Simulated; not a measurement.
**Where PBE holds and where it fails for zinc-blende CuCl**

Programs: an electronic-structure code.

### Question
For which of these properties of zinc-blende CuCl does PBE miss the measurement, in which direction and by how much: lattice constant a, bulk modulus, cohesive energy, band gap, high-frequency dielectric constant, formation enthalpy?

### Answer
PBE is well off the measurement for the bulk modulus (+28 %); band gap (-2.85 eV, at least halved by HSE06); formation enthalpy (+0.304 eV/atom, at least halved by HSE06). It does well for the lattice constant a (+0.28 %). In between, or not called against an uncorrected reference: cohesive energy (-0.22 eV/atom), high-frequency dielectric constant (+46 %).

```tsv
property	PBE	LDA	PBEsol	HSE06	reference	PBE less reference
lattice parameter a (Å)	5.424	5.208	5.290	5.448	5.409	+0.28 %
bulk modulus B0 (GPa)	48.7	74.4	62.8	46.0	38.1*	+28 %
cohesive energy (eV/atom)	2.88	3.71	3.25	2.85	3.1 ± 0.03	-0.22 eV/atom
band gap (eV), at the measured cell	0.54 (direct)	0.39	0.42	2.37	3.39	-2.85 eV
electronic dielectric constant ε∞	5.27	5.62	5.59	–	3.61*	+46 %
static dielectric constant	9.31	7.34	7.89	–	–	–
Born effective charge (magnitude) (e)	1.14	1.01	1.05	–	–	–
TO(Γ) frequency (cm⁻¹)	132	190	–	–	–	–
LO(Γ) frequency (cm⁻¹)	175	217	–	–	–	–
elastic constant C11 (GPa)	57.1	83.7	71.1	–	–	–
elastic constant C44 (GPa)	16.0	18.2	15.9	–	–	–
polycrystal shear modulus (GPa)	11.0	12.4	11.0	–	–	–
formation enthalpy (eV/atom)	-0.407	-0.542	-0.416	-0.656	-0.711*	+0.304 eV/atom
```

Where no measured value is used, PBE differs from PBEsol by +18.0 % in the static dielectric constant; from PBEsol by +8.6 % in the Born effective charge (magnitude); from LDA by -31 % in the zone-centre TO phonon frequency; from LDA by -19.4 % in the zone-centre LO phonon frequency; from PBEsol by -19.7 % in the elastic constant C11; from PBEsol by +0.6 % in the elastic constant C44; from PBEsol by 0.0 % in the Voigt–Reuss–Hill shear modulus.

A star marks values at room or unstated temperature without corrections; heat and zero-point motion as a rule enlarge cells and lower moduli and gaps.

Low-temperature values still hold zero-point motion unless their source removed it.

Called good within 0.30 % for the lattice constant a, 0.10 eV/atom for the cohesive energy (and 5 % of it), 0.10 eV for the band gap (and a fifth of it).

Called well off beyond 0.83 % for the lattice constant a, 0.50 eV/atom for the cohesive energy, 0.59 eV for the band gap, 50 % for the high-frequency dielectric constant, 0.150 eV/atom for the formation enthalpy (bounds picked here from the quality of each reference); against an uncorrected reference the bulk modulus is called beyond 10 % where a correction would as a rule widen the miss, else beyond 20 %.

Free atoms are spin-polarised, in the lowest state found; at levels without +SOC their spin–orbit coupling is left out.

Differences are worked out from the printed values.

The references are measured values: lattice constant a low temperature, bulk modulus temperature unstated, cohesive energy derived from tabulated measurements, band gap low temperature, high-frequency dielectric constant room temperature, unchecked, formation enthalpy room temperature, unchecked.

Unless a row names a cell, each level is at its own relaxed cell.

Density-functional gaps are differences of (generalised) Kohn–Sham levels.

Caveats: exact exchange on metals is sensitive to the k mesh and can open a false gap (HSE06). The program's density-functional and Hartree–Fock values are scalar-relativistic unless marked +SOC, with PAW data made under PBE.

References as tabulated in arXiv:1206.3780; Gopakumar et al. (2017), arXiv:1612.07068; Feldman and Horowitz (1969), doi:10.1364/josa.59.001406; the CRC Handbook. Worked out here from the CRC Handbook's enthalpies at 298 K, with a Debye model for the thermal and zero-point parts: CuCl.
